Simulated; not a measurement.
# C₄H₅F: a spread of methods and bases, part 2 of 2

Gaussian basis; the settings change from run to run. The steps go on from the part before.

## 8. RPBE/cc-pVTZ-DK

Set apart from the defaults: atoms shaken by 0.03 Å, high accuracy.

File in.yaml:

```yaml
crystal:
  periodic: [false, false, false]
  atoms:
    - {symbol: C, position_ang: [-1.399659, -0.433351, -0.140537]}
    - {symbol: C, position_ang: [0.069352, -0.091307, -0.129573]}
    - {symbol: C, position_ang: [1.221486, -0.148799, -0.549650]}
    - {symbol: F, position_ang: [2.163718, -0.694438, -1.279856]}
    - {symbol: C, position_ang: [1.062970, 0.822254, 0.620798]}
    - {symbol: H, position_ang: [-1.982391, 0.393474, -0.362661]}
    - {symbol: H, position_ang: [-1.762760, -0.833198, 0.796950]}
    - {symbol: H, position_ang: [-1.647324, -1.254670, -0.906685]}
    - {symbol: H, position_ang: [1.321084, 0.512863, 1.574936]}
    - {symbol: H, position_ang: [1.093194, 1.862461, 0.380938]}
basis:
  gaussian: {orbitals: cc-pVTZ-DK}
hamiltonian: {xc: {name: RPBE}}
accuracy: high
output: {forces: true}
```

Command:

```
> dft run in.yaml --threads 2 --pin off --events-out ev --progress --plain --max-ram 4352MiB
```

The log of the run:

```text
Functional definition: RPBE
  name "RPBE"
  cite "Hammer, Hansen & Nørskov, Phys. Rev. B 59, 7413 (1999) doi:10.1103/PhysRevB.59.7413"
  cite "Perdew, Burke & Ernzerhof, Phys. Rev. Lett. 77, 3865 (1996) doi:10.1103/PhysRevLett.77.3865"
  parameter kappa = 0.804
  parameter beta = 0.06672455060314922
  exchange = rpbe_x(kappa = kappa, mu = beta*pi^2/3)
  correlation = pbe_c(beta = beta)
3855 factors; integrals over basis functions are off by at most 7.7e-9 eV
mean field evaluation 1: about -6937.8742 eV, gradient 7.2e1 eV
mean field evaluation 2: about -6917.4236 eV, gradient 1.1e2 eV
mean field evaluation 4: about -6949.6592 eV, gradient 9.6e0 eV
mean field evaluation 8: about -6949.8417 eV, gradient 2.4e-1 eV
mean field evaluation 16: about -6949.8418 eV, gradient 5.1e-5 eV
mean field -6949.84181269 eV, -255.4019758443 hartree, gradient 6.0e-8 eV, S^2 0.000000; 0 other end points of the search recorded, 0 dependent functions left out
the calculation of the forces begins
reference -6949.84181613 eV, -255.4019759706 hartree; 19, 19 occupied and 201, 201 virtual orbitals, 3855 factors
Total energy: -6949.84181613 eV, -255.4019759706 hartree
Relativity: scalar
Atom 0 at    -1.399659    -0.433351    -0.140537 Å, force     1.411591    -2.728488    -0.942036 eV/Å
Atom 1 at     0.069352    -0.091307    -0.129573 Å, force    -6.431342    -0.092858     1.348316 eV/Å
Atom 2 at     1.221486    -0.148799    -0.549650 Å, force     4.764961     0.741000     0.147930 eV/Å
Atom 3 at     2.163718    -0.694438    -1.279856 Å, force     0.587511    -0.513438    -0.844336 eV/Å
Atom 4 at     1.062970     0.822254     0.620798 Å, force    -0.266406    -0.851980    -2.761408 eV/Å
Atom 5 at    -1.982391     0.393474    -0.362661 Å, force    -1.282363     2.002004    -0.569969 eV/Å
Atom 6 at    -1.762760    -0.833198     0.796950 Å, force     0.078846    -0.115762     0.737212 eV/Å
Atom 7 at    -1.647324    -1.254670    -0.906685 Å, force     0.460791     1.017320     0.709694 eV/Å
Atom 8 at     1.321084     0.512863     1.574936 Å, force     0.743022    -0.461666     2.125811 eV/Å
Atom 9 at     1.093194     1.862461     0.380938 Å, force    -0.066612     1.003867     0.048785 eV/Å
Dipole moment:    -0.291803    -0.000688     0.076948 e Å
```

Run time: 22 s. Hardware: 2 threads of Arm Neoverse V1, shared host; peak memory 1.2 GiB.

Largest force 6.572 eV/Å, dipole 1.45 D.

## 9. B3LYP5/aug-cc-pVTZ

This run has multiplicity 3.

File in.yaml:

```yaml
crystal:
  periodic: [false, false, false]
  atoms:
    - {symbol: C, position_ang: [-1.416412, -0.454528, -0.159066]}
    - {symbol: C, position_ang: [0.013586, -0.133370, -0.137229]}
    - {symbol: C, position_ang: [1.240254, -0.212932, -0.495048]}
    - {symbol: F, position_ang: [2.148088, -0.755963, -1.272892]}
    - {symbol: C, position_ang: [1.058736, 0.759811, 0.577739]}
    - {symbol: H, position_ang: [-2.009264, 0.438866, -0.375213]}
    - {symbol: H, position_ang: [-1.742261, -0.830359, 0.815078]}
    - {symbol: H, position_ang: [-1.639277, -1.209739, -0.914349]}
    - {symbol: H, position_ang: [1.352765, 0.515673, 1.601920]}
    - {symbol: H, position_ang: [1.076884, 1.831339, 0.362060]}
basis:
  gaussian: {orbitals: aug-cc-pVTZ}
magnetization: {spin_polarized: true, initial_magnetization: 2}
hamiltonian: {xc: {name: B3LYP5}}
output: {forces: true}
```

Same command.

The log of the run:

```text
Functional definition: B3LYP5
  name "B3LYP5"
  cite "Stephens, Devlin, Chabalowski & Frisch, J. Phys. Chem. 98, 11623 (1994) doi:10.1021/j100096a001"
  cite "Becke, Phys. Rev. A 38, 3098 (1988) doi:10.1103/PhysRevA.38.3098"
  cite "Lee, Yang & Parr, Phys. Rev. B 37, 785 (1988) doi:10.1103/PhysRevB.37.785"
  cite "Vosko, Wilk & Nusair, Can. J. Phys. 58, 1200 (1980) doi:10.1139/p80-159"
  parameter a0 = 0.2
  parameter ax = 0.72
  parameter ac = 0.81
  exchange = (1 - a0 - ax)*slater_x + ax*b88_x + a0*exact_x
  correlation = (1 - ac)*vwn5_c + ac*lyp_c
1314 factors; their error is unknown
mean field evaluation 1: about -6926.1417 eV, gradient 5.0e1 eV
mean field evaluation 2: about -6908.6998 eV, gradient 7.2e1 eV
mean field evaluation 4: about -6937.7343 eV, gradient 5.9e0 eV
mean field evaluation 8: about -6937.8851 eV, gradient 2.0e-1 eV
mean field evaluation 16: about -6937.8605 eV, gradient 9.3e-4 eV
mean field evaluation 32: about -6937.7245 eV, gradient 9.0e-1 eV
mean field -6937.86053316 eV, -254.9616719430 hartree, gradient 1.1e-5 eV, S^2 2.009628; 3 other end points of the search recorded, 0 dependent functions left out
the calculation of the forces begins
reference -6937.86091434 eV, -254.9616859511 hartree; 20, 18 occupied and 325, 327 virtual orbitals, 1314 factors
Total energy: -6937.86091434 eV, -254.9616859511 hartree
Atom 0 at    -1.416412    -0.454528    -0.159066 Å, force     0.699547     0.084972    -0.067078 eV/Å
Atom 1 at     0.013586    -0.133370    -0.137229 Å, force   -10.281750     0.949269     3.300492 eV/Å
Atom 2 at     1.240254    -0.212932    -0.495048 Å, force    10.106238     0.786700    -1.433123 eV/Å
Atom 3 at     2.148088    -0.755963    -1.272892 Å, force     0.540285    -0.601942    -0.751138 eV/Å
Atom 4 at     1.058736     0.759811     0.577739 Å, force    -0.073565    -1.066594    -1.113173 eV/Å
Atom 5 at    -2.009264     0.438866    -0.375213 Å, force    -0.364573     0.086261    -0.015022 eV/Å
Atom 6 at    -1.742261    -0.830359     0.815078 Å, force    -0.328635    -0.100000     0.158387 eV/Å
Atom 7 at    -1.639277    -1.209739    -0.914349 Å, force    -0.008357     0.020249     0.024253 eV/Å
Atom 8 at     1.352765     0.515673     1.601920 Å, force    -0.142317    -0.090211    -0.041549 eV/Å
Atom 9 at     1.076884     1.831339     0.362060 Å, force    -0.146873    -0.068704    -0.062048 eV/Å
Dipole moment:    -0.226126     0.118353     0.176123 e Å
```

Wall time 35 s (2 threads of Arm Neoverse V1, shared host); peak memory 1.3 GiB.

Largest force 10.840 eV/Å, dipole 1.49 D, ⟨S²⟩ 2.010.

## 10. revPBE/6-31++G**

Set apart from the defaults: charge -1, multiplicity 2, D4 dispersion.

Edit in.yaml of step 9 so:

```diff
@@ -14,5 +14,6 @@
 basis:
-  gaussian: {orbitals: aug-cc-pVTZ}
-magnetization: {spin_polarized: true, initial_magnetization: 2}
-hamiltonian: {xc: {name: B3LYP5}}
+  gaussian: {orbitals: "6-31++G**"}
+total_charge: -1
+magnetization: {spin_polarized: true, initial_magnetization: 1}
+hamiltonian: {xc: {name: revPBE}, dispersion: d4}
 output: {forces: true}
```

The command is unchanged.

The log of the run:

```text
Functional definition: revPBE
  name "revPBE"
  cite "Zhang & Yang, Phys. Rev. Lett. 80, 890 (1998) doi:10.1103/PhysRevLett.80.890"
  cite "Perdew, Burke & Ernzerhof, Phys. Rev. Lett. 77, 3865 (1996) doi:10.1103/PhysRevLett.77.3865"
  parameter kappa = 1.245
  parameter beta = 0.06672455060314922
  exchange = pbe_x(kappa = kappa, mu = beta*pi^2/3)
  correlation = pbe_c(beta = beta)
1228 factors; their error is unknown
mean field evaluation 1: about -6924.3665 eV, gradient 5.5e1 eV
mean field evaluation 2: about -6717.9375 eV, gradient 1.6e2 eV
mean field evaluation 4: about -6938.2506 eV, gradient 2.5e1 eV
mean field evaluation 8: about -6941.5745 eV, gradient 1.0e0 eV
mean field evaluation 16: about -6941.4929 eV, gradient 2.3e-3 eV
mean field evaluation 32: about -6940.1354 eV, gradient 3.5e0 eV
mean field evaluation 64: about -6941.1726 eV, gradient 1.4e0 eV
mean field -6941.49289300 eV, -255.0951587050 hartree, gradient 1.4e-5 eV, S^2 0.750078; 10 other end points of the search recorded, 0 dependent functions left out
the calculation of the forces begins
reference -6941.49295299 eV, -255.0951609094 hartree; 20, 19 occupied and 105, 106 virtual orbitals, 1228 factors
Total energy: -6942.16356288 eV, -255.1198053683 hartree
Atom 0 at    -1.416412    -0.454528    -0.159066 Å, force     0.026836     0.051956     0.048974 eV/Å
Atom 1 at     0.013586    -0.133370    -0.137229 Å, force    -1.268966    -0.096142     0.178878 eV/Å
Atom 2 at     1.240254    -0.212932    -0.495048 Å, force     0.155021     0.332793     0.319663 eV/Å
Atom 3 at     2.148088    -0.755963    -1.272892 Å, force     1.373743    -0.840168    -1.197311 eV/Å
Atom 4 at     1.058736     0.759811     0.577739 Å, force     0.212538     0.289637     0.259792 eV/Å
Atom 5 at    -2.009264     0.438866    -0.375213 Å, force    -0.265441     0.327222    -0.075862 eV/Å
Atom 6 at    -1.742261    -0.830359     0.815078 Å, force    -0.166521    -0.145013     0.367056 eV/Å
Atom 7 at    -1.639277    -1.209739    -0.914349 Å, force    -0.129634    -0.338602    -0.331487 eV/Å
Atom 8 at     1.352765     0.515673     1.601920 Å, force     0.088505    -0.061466     0.470067 eV/Å
Atom 9 at     1.076884     1.831339     0.362060 Å, force    -0.026081     0.479784    -0.039770 eV/Å
Dipole moment:     1.553532     0.132336    -0.205965 e Å
```

Wall time 10 s (2 threads of Arm Neoverse V1, shared host).

Largest force 2.007 eV/Å, ⟨S²⟩ 0.750.

## 11. The runs in one table

| level | charge | multiplicity | geometry | functions | energy (eV) | time |
| --- | --- | --- | --- | --- | --- | --- |
| PBE-QIDH/def2-TZVPD | 0 | 1 | shaken | 233 | -6933.489 | 44 s |
| B97/6-31G | 0 | 1 | relaxed | 55 | -6939.313 | 3.2 s |
| RPA/6-31G* | 1 | 2 | shaken | 85 | -6922.409 | 2.9 s |
| r2SCAN/aug-cc-pVDZ | 0 | 3 | relaxed | 160 | -6935.981 | 30 s |
| wB97/6-31G* | 0 | 1 | scaled | 85 | -6939.520 | 15 s |
| revPBE/aug-cc-pVTZ | 0 | 1 | relaxed | 345 | -6944.801 | 6.5 s |
| RPBE/cc-pVTZ-DK | 0 | 1 | shaken | 220 | -6949.842 | 22 s |
| B3LYP5/aug-cc-pVTZ | 0 | 3 | relaxed | 345 | -6937.861 | 35 s |
| revPBE/6-31++G** | -1 | 2 | relaxed | 125 | -6942.164 | 10 s |

## 12. What came out

What follows sums up all 2 parts.

| quantity | value |
| --- | --- |
| runs | 9 |
| quickest | RPA/6-31G*, 2.9 s |
| slowest | PBE-QIDH/def2-TZVPD, 44 s |
| spread of total energies, same state and geometry | 5.5 eV |

PBE-QIDH/def2-TZVPD took 15 times as long as RPA/6-31G*. The jobs differ in tasks and options as well as level. The totals spread over 5 eV; they can't be compared across methods or bases. At the PBE0-D4/def2-TZVP geometry and in the same state, runs without warnings or point charges leave forces up to 2.42 eV/Å (B97/6-31G), against 13.9 eV/Å where the atoms were moved.
